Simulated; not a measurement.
# BSiPH (sextet): correlated methods under varied settings, part 2 of 2

Gaussian basis; the settings change from run to run. The steps go on from the part before.

**4. BCCD(T) on ROHF/cc-pVDZ**

File in.yaml:

```yaml
crystal:
  periodic: [false, false, false]
  atoms:
    - {symbol: B, position_ang: [0.000000, 0.000000, 1.133575]}
    - {symbol: Si, position_ang: [0.000000, 0.000000, -0.671725]}
    - {symbol: P, position_ang: [0.000000, 0.000000, -2.772825]}
    - {symbol: H, position_ang: [0.000000, 0.000000, 2.310975]}
basis:
  gaussian: {orbitals: cc-pVDZ, point_charges: [{charge: 0.50, position_ang: [4.923, -0.289, -0.140]}]}
magnetization: {spin_polarized: false, initial_magnetization: 5}
correlation: {method: bccd_t, electrons: outside_noble_gas}
scf: {lower_state_search: light}
```

The run is started by

```bash
> dft run in.yaml --threads 1 --pin off --events-out ev --progress --plain --max-ram 2393MiB
```

Standard output:

```text
Functional definition: HF
  name "HF"
  cite "Fock, Z. Phys. 61, 126 (1930) doi:10.1007/BF01340294"
  parent pbe
  exchange = exact_x
  correlation = 0
554 factors; integrals over basis functions are off by at most 1.2e-3 eV
mean field evaluation 1: about -17813.5299 eV, gradient 1.2e1 eV
mean field evaluation 2: about -17813.5871 eV, gradient 1.2e1 eV
mean field evaluation 4: about -17814.9309 eV, gradient 1.9e0 eV
mean field evaluation 8: about -17814.9798 eV, gradient 2.9e-1 eV
mean field evaluation 16: about -17815.0226 eV, gradient 1.7e0 eV
mean field evaluation 32: about -17814.9829 eV, gradient 2.4e-1 eV
mean field evaluation 64: about -17814.9385 eV, gradient 1.3e-1 eV
mean field evaluation 96: about -17814.9447 eV, gradient 1.6e-1 eV
mean field evaluation 128: about -17815.0519 eV, gradient 1.9e-1 eV
mean field evaluation 160: about -17814.5042 eV, gradient 7.7e-1 eV
mean field evaluation 192: about -17814.4280 eV, gradient 6.9e0 eV
mean field evaluation 224: about -17814.8845 eV, gradient 8.1e-1 eV
mean field evaluation 256: about -17814.8169 eV, gradient 2.0e0 eV
mean field evaluation 288: about -17814.9345 eV, gradient 3.1e-1 eV
mean field evaluation 320: about -17814.5217 eV, gradient 8.2e-2 eV
mean field evaluation 352: about -17812.7814 eV, gradient 4.2e-3 eV
mean field evaluation 384: about -17812.7607 eV, gradient 3.3e-3 eV
mean field evaluation 416: about -17812.6816 eV, gradient 5.4e-2 eV
mean field evaluation 448: about -17812.6897 eV, gradient 1.6e-1 eV
mean field evaluation 480: about -17812.5770 eV, gradient 2.2e0 eV
mean field evaluation 512: about -17811.8491 eV, gradient 1.0e0 eV
mean field evaluation 544: about -17814.5727 eV, gradient 3.0e-1 eV
mean field evaluation 576: about -17814.5220 eV, gradient 6.0e-4 eV
mean field evaluation 608: about -17812.7607 eV, gradient 8.1e-3 eV
mean field evaluation 640: about -17812.6849 eV, gradient 1.1e-1 eV
mean field evaluation 672: about -17812.6782 eV, gradient 4.0e-1 eV
mean field evaluation 704: about -17812.3170 eV, gradient 1.1e-2 eV
mean field evaluation 736: about -17812.6737 eV, gradient 4.4e-1 eV
mean field -17815.05288867 eV, -654.6911181819 hartree, gradient 2.9e-6 eV, S^2 8.750000; 16 other end points of the search recorded, 0 dependent functions left out
mean field evaluation 768: about -17815.2106 eV, gradient 5.0e-1 eV
mean field evaluation 800: about -17815.1005 eV, gradient 1.8e0 eV
mean field evaluation 832: about -17814.9048 eV, gradient 7.0e-1 eV
mean field evaluation 864: about -17815.2823 eV, gradient 6.5e-2 eV
determinant -17815.05288867 eV, -654.6911181819 hartree, with singles and doubles -17821.87197791 eV, -654.9417150896 hartree
determinant -17814.56823636 eV, -654.6733075380 hartree, with singles and doubles -17821.42530151 eV, -654.9253000345 hartree
determinant -17814.52195917 eV, -654.6716068829 hartree, with singles and doubles -17821.37898956 eV, -654.9235981018 hartree
determinant -17812.78142244 eV, -654.6076433376 hartree, with singles and doubles -17819.92708511 eV, -654.8702415973 hartree
determinant -17812.76065347 eV, -654.6068800920 hartree, with singles and doubles -17820.01581549 eV, -654.8735023786 hartree
determinant -17812.31701292 eV, -654.5905766027 hartree, with singles and doubles -17819.44531706 eV, -654.8525369481 hartree
determinant -17811.94745069 eV, -654.5769954412 hartree, with singles and doubles -17819.07235678 eV, -654.8388309104 hartree
determinant -17811.87558291 eV, -654.5743543490 hartree, with singles and doubles -17818.60047847 eV, -654.8214897026 hartree
determinant -17815.05288867 eV, -654.6911181819 hartree, with singles and doubles -17821.92129752 eV, -654.9435275516 hartree
determinant -17814.56823636 eV, -654.6733075380 hartree, with singles and doubles -17821.42402763 eV, -654.9252532202 hartree
determinant -17814.52195917 eV, -654.6716068829 hartree, with singles and doubles -17821.37982890 eV, -654.9236289470 hartree
mean field evaluation 896: about -17814.9453 eV, gradient 1.4e-1 eV
mean field evaluation 928: about -17814.9350 eV, gradient 1.9e-1 eV
mean field evaluation 960: about -17814.9350 eV, gradient 1.9e-1 eV
11 core orbitals not correlated: weight in the atoms' cores, before any rotation towards them, 1.000 or more for the frozen orbitals, at most 0.000 for the correlated occupied ones
reference -17815.05288867 eV, -654.6911181819 hartree; 9, 4 occupied and 35, 40 virtual orbitals, 554 factors
second order -5.50116009 eV of doubles, -0.13219376 eV of singles
cycle   1  -6.90324340 eV  change   -3.5e-2 eV  update   4.8e-2
cycle   2  -6.88660548 eV  change    1.7e-2 eV  update   1.4e-2
cycle   3  -6.87368909 eV  change    1.3e-2 eV  update   7.7e-3
cycle   4  -6.87301979 eV  change    6.7e-4 eV  update   4.8e-3
cycle   5  -6.87406757 eV  change   -1.0e-3 eV  update   3.6e-3
cycle   6  -6.87469961 eV  change   -6.3e-4 eV  update   3.0e-3
cycle   7  -6.87515231 eV  change   -4.5e-4 eV  update   2.6e-3
cycle   8  -6.87527056 eV  change   -1.2e-4 eV  update   2.2e-3
cycle   9  -6.87494877 eV  change    3.2e-4 eV  update   1.7e-3
cycle  10  -6.87471682 eV  change    2.3e-4 eV  update   1.1e-3
cycle  11  -6.87422408 eV  change    4.9e-4 eV  update   6.6e-4
cycle  12  -6.87395915 eV  change    2.6e-4 eV  update   3.5e-4
cycle  13  -6.87410303 eV  change   -1.4e-4 eV  update   2.1e-4
cycle  14  -6.87420895 eV  change   -1.1e-4 eV  update   1.4e-4
cycle  15  -6.87406606 eV  change    1.4e-4 eV  update   8.3e-5
cycle  16  -6.87404756 eV  change    1.9e-5 eV  update   4.5e-5
cycle  17  -6.87412516 eV  change   -7.8e-5 eV  update   2.3e-5
cycle  18  -6.87410649 eV  change    1.9e-5 eV  update   1.4e-5
cycle  19  -6.87410286 eV  change    3.6e-6 eV  update   5.9e-6
perturbative correction -0.25959085 eV, -0.0095397878 hartree
Total energy: -17822.18658238 eV, -654.9532765904 hartree
```

Run time: 18 s. Hardware: 1 thread of Intel Xeon 6975P-C, shared host.

From the report: correlation -7.1337 eV; largest double amplitude 0.08.

**5. NEVPT2(11,9)/6-31G**

File in.yaml:

```yaml
crystal:
  periodic: [false, false, false]
  atoms:
    - {symbol: B, position_ang: [0.000000, 0.000000, 1.133575]}
    - {symbol: Si, position_ang: [0.000000, 0.000000, -0.671725]}
    - {symbol: P, position_ang: [0.000000, 0.000000, -2.772825]}
    - {symbol: H, position_ang: [0.000000, 0.000000, 2.310975]}
basis:
  gaussian: {orbitals: 6-31G}
magnetization: {spin_polarized: false, initial_magnetization: 5}
correlation: {method: sc_nevpt2, electrons: all, active_space: {window: {electrons: 11, orbitals: 9}}}
```

Same command.

Standard output:

```text
Functional definition: HF
  name "HF"
  cite "Fock, Z. Phys. 61, 126 (1930) doi:10.1007/BF01340294"
  parent pbe
  exchange = exact_x
  correlation = 0
438 factors; integrals over basis functions are off by at most 2.3e-4 eV
mean field evaluation 1: about -17811.2492 eV, gradient 1.0e1 eV
mean field evaluation 2: about -17811.2550 eV, gradient 1.0e1 eV
mean field evaluation 4: about -17812.2574 eV, gradient 1.8e0 eV
mean field evaluation 8: about -17812.2964 eV, gradient 7.2e-4 eV
mean field evaluation 16: about -17811.9853 eV, gradient 1.0e-5 eV
mean field evaluation 32: about -17812.2844 eV, gradient 1.2e-6 eV
mean field evaluation 64: about -17811.9853 eV, gradient 1.7e-4 eV
mean field -17812.29636873 eV, -654.5898179428 hartree, gradient 3.0e-6 eV, S^2 8.750000; 9 other end points of the search recorded, 0 dependent functions left out
reference -17812.29636873 eV, -654.5898179428 hartree; 20, 15 occupied and 17, 22 virtual orbitals, 438 factors
state -17812.71749259 eV, -654.6052939590 hartree
state -17812.71749259 eV, -654.6052939590 hartree; corrected -17814.89799239 eV, -654.6854258487 hartree
state -17812.71688611 eV, -654.6052716713 hartree
state -17812.71688611 eV, -654.6052716713 hartree; corrected -17815.09406725 eV, -654.6926314670 hartree
state -17812.71688611 eV, -654.6052716713 hartree; corrected -17815.09406725 eV, -654.6926314670 hartree
WARN: the results are in doubt because another end's mean lies 0.001 eV lower, and its corrected mean 0.196 eV higher
Total energy: -17815.09406725 eV, -654.6926314670 hartree
In doubt: another end's mean lies 0.001 eV lower, and its corrected mean 0.196 eV higher
```

Run time: 9 s. Hardware: 1 thread of Intel Xeon 6975P-C, shared host.

From the report: 378 determinants; active occupations 2.00, 1.99, 1.98, 1.00, 1.00, 1.00, 1.00, 1.00, 0.03. Mind the lines of doubt at the end of the log.

**6. BCCD on ROHF/cc-pVDZ**

Changes to in.yaml since step 5:

```diff
@@ -8,4 +8,4 @@
 basis:
-  gaussian: {orbitals: 6-31G}
+  gaussian: {orbitals: cc-pVDZ}
 magnetization: {spin_polarized: false, initial_magnetization: 5}
-correlation: {method: sc_nevpt2, electrons: all, active_space: {window: {electrons: 11, orbitals: 9}}}
+correlation: {method: bccd, electrons: valence}
```

Launched as before.

Standard output:

```text
Functional definition: HF
  name "HF"
  cite "Fock, Z. Phys. 61, 126 (1930) doi:10.1007/BF01340294"
  parent pbe
  exchange = exact_x
  correlation = 0
554 factors; integrals over basis functions are off by at most 1.2e-3 eV
mean field evaluation 1: about -17813.5427 eV, gradient 1.1e1 eV
mean field evaluation 2: about -17813.5993 eV, gradient 1.1e1 eV
mean field evaluation 4: about -17814.9320 eV, gradient 1.9e0 eV
mean field evaluation 8: about -17814.9755 eV, gradient 2.3e-1 eV
mean field evaluation 16: about -17814.9765 eV, gradient 2.7e-6 eV
mean field evaluation 32: about -17814.5803 eV, gradient 6.9e0 eV
mean field evaluation 64: about -17814.5362 eV, gradient 6.0e-1 eV
mean field evaluation 96: about -17814.9912 eV, gradient 1.8e-1 eV
mean field evaluation 128: about -17811.9560 eV, gradient 6.1e0 eV
mean field evaluation 160: about -17814.5156 eV, gradient 1.2e0 eV
mean field evaluation 192: about -17812.7226 eV, gradient 2.2e-2 eV
mean field evaluation 224: about -17812.7004 eV, gradient 8.0e-2 eV
mean field evaluation 256: about -17812.7226 eV, gradient 2.3e-2 eV
mean field evaluation 288: about -17811.9616 eV, gradient 2.5e-1 eV
mean field evaluation 320: about -17812.6318 eV, gradient 6.4e0 eV
mean field evaluation 352: about -17814.5416 eV, gradient 4.3e-1 eV
mean field evaluation 384: about -17812.2829 eV, gradient 4.8e0 eV
mean field evaluation 416: about -17812.2878 eV, gradient 1.7e-2 eV
mean field evaluation 448: about -17811.8445 eV, gradient 3.4e-2 eV
mean field evaluation 480: about -17811.9642 eV, gradient 6.2e-2 eV
mean field evaluation 512: about -17813.7513 eV, gradient 9.2e0 eV
mean field evaluation 544: about -17808.4056 eV, gradient 1.7e-1 eV
mean field evaluation 576: about -17812.6593 eV, gradient 1.0e0 eV
mean field evaluation 608: about -17812.2879 eV, gradient 5.4e-4 eV
mean field evaluation 640: about -17811.8446 eV, gradient 1.2e-3 eV
mean field evaluation 672: about -17814.9765 eV, gradient 4.6e-4 eV
mean field evaluation 704: about -17812.7026 eV, gradient 1.3e-3 eV
mean field evaluation 736: about -17812.2876 eV, gradient 7.1e-2 eV
mean field evaluation 768: about -17811.8441 eV, gradient 1.4e-1 eV
mean field evaluation 800: about -17811.8445 eV, gradient 5.6e-2 eV
mean field -17814.99455897 eV, -654.6889746053 hartree, gradient 9.3e-6 eV, S^2 8.750000; 17 other end points of the search recorded, 0 dependent functions left out
mean field evaluation 832: about -17815.1675 eV, gradient 6.1e-2 eV
mean field evaluation 864: about -17815.1613 eV, gradient 1.9e0 eV
determinant -17814.99455897 eV, -654.6889746053 hartree, with singles and doubles -17821.86424323 eV, -654.9414308453 hartree
determinant -17814.97653553 eV, -654.6883122559 hartree, with singles and doubles -17821.93465195 eV, -654.9440183179 hartree
determinant -17814.54415669 eV, -654.6724226267 hartree, with singles and doubles -17821.39714762 eV, -654.9242653982 hartree
determinant -17812.72269960 eV, -654.6054853131 hartree, with singles and doubles -17819.91274173 eV, -654.8697144877 hartree
determinant -17812.70263010 eV, -654.6047477728 hartree, with singles and doubles -17819.97746434 eV, -654.8720930000 hartree
determinant -17812.28785718 eV, -654.5895051491 hartree, with singles and doubles -17819.40787540 eV, -654.8511609926 hartree
determinant -17811.96429440 eV, -654.5776144362 hartree, with singles and doubles -17819.08528754 eV, -654.8393061074 hartree
determinant -17811.84455181 eV, -654.5732139772 hartree, with singles and doubles -17818.56408975 eV, -654.8201524418 hartree
determinant -17814.99455897 eV, -654.6889746053 hartree, with singles and doubles -17821.92073868 eV, -654.9435070147 hartree
determinant -17814.97653553 eV, -654.6883122559 hartree, with singles and doubles -17821.93473923 eV, -654.9440215256 hartree
determinant -17814.54415669 eV, -654.6724226267 hartree, with singles and doubles -17821.39796777 eV, -654.9242955382 hartree
mean field evaluation 896: about -17814.8965 eV, gradient 3.9e-1 eV
11 core orbitals not correlated: weight in the atoms' cores, before any rotation towards them, 1.000 or more for the frozen orbitals, at most 0.000 for the correlated occupied ones
reference -17814.97653553 eV, -654.6883122559 hartree; 9, 4 occupied and 35, 40 virtual orbitals, 554 factors
second order -5.69300073 eV of doubles, -0.11468552 eV of singles
cycle   1  -6.95585802 eV  change    2.3e-3 eV  update   8.9e-3
cycle   2  -6.95385712 eV  change    2.0e-3 eV  update   2.3e-3
cycle   3  -6.95273985 eV  change    1.1e-3 eV  update   1.1e-3
cycle   4  -6.95241192 eV  change    3.3e-4 eV  update   3.9e-4
cycle   5  -6.95251567 eV  change   -1.0e-4 eV  update   1.7e-4
cycle   6  -6.95252598 eV  change   -1.0e-5 eV  update   7.5e-5
cycle   7  -6.95252204 eV  change    3.9e-6 eV  update   2.3e-5
cycle   8  -6.95252391 eV  change   -1.9e-6 eV  update   8.4e-6
Total energy: -17821.92905944 eV, -654.9438127971 hartree
```

It took 8.5 s on 1 thread of Intel Xeon 6975P-C, shared host.

From the report: correlation -6.9525 eV; largest double amplitude 0.08.

**7. The runs in one table**

Where basis and cores are those of an earlier UCCSDT(Q)/cc-pVDZ run (-17822.2630 eV), and the records show the same count of frozen orbitals and kind of state, the miss against it is given; a blank cell means that this couldn't be shown. † marks a result that the program doubts.

```csv
level,correlated,functions,energy (eV),from UCCSDT(Q) (meV),time
"BCCD/6-31G (beside a point charge, on B3LYP orbitals)",valence,37,-17815.9573,,3.2 s
CCSD on ROHF/cc-pVDZ,outside noble gas,55,-17821.9348,328.3,21 s
BCCD(T) on ROHF/cc-pVDZ (beside a point charge),outside noble gas,55,-17822.1866,,18 s
"NEVPT2(11,9)/6-31G †",all,37,-17815.0941,,9 s
BCCD on ROHF/cc-pVDZ,valence,55,-17821.9291,334.0,8.5 s
```

**8. What came out**

The summary covers parts 1 to 2.

| quantity | value |
| --- | --- |
| runs | 5 |
| quickest | BCCD/6-31G (beside a point charge, on B3LYP orbitals), 3.2 s |
| slowest | CCSD on ROHF/cc-pVDZ, 21 s |

**Reading.** Total energies in different bases, with other cores or another treatment of relativity can't be set against each other. CCSD on ROHF/cc-pVDZ took 6 times as long as BCCD/6-31G (beside a point charge, on B3LYP orbitals); the jobs differ in more than the method. Among the correlated runs with a miss given, it spans +328 to +334 meV.
